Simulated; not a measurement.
P:
Space group Cmce (No. 64); a = 3.312 Å, b = 10.172 Å, c = 4.119 Å, α = β = γ = 90.00°

```tsv
atom	site	symmetry	x	y	z
P	8f	m..	0.0000	0.3935	0.4293
```
(The calculation used a cell of 4 atoms; values per cell refer to that cell.)

This is the LDA-relaxed structure.

Task: All from DFT-LDA with PAW potentials, unless another level is named. Estimate the electronic character.

Result: metallic (no gap).

Task: Next, the density of states at the Fermi level?

Result: 0.03 states/eV per atom (mean over ±0.08 eV).

The LDA relaxation kept the symmetry of its start. A crystal of weakly bound layers computed without a dispersion correction: the cell and the soft elastic constants depend strongly on that. The measured gap is 0.35 eV (temperature not stated; as given in arXiv:1807.05623), which this level misses.

Potentials: the earlier of the program's two PAW sets. The files were generated under PBE; for other functionals the program regenerates the frozen cores, and for LDA and PBEsol the local potential too.
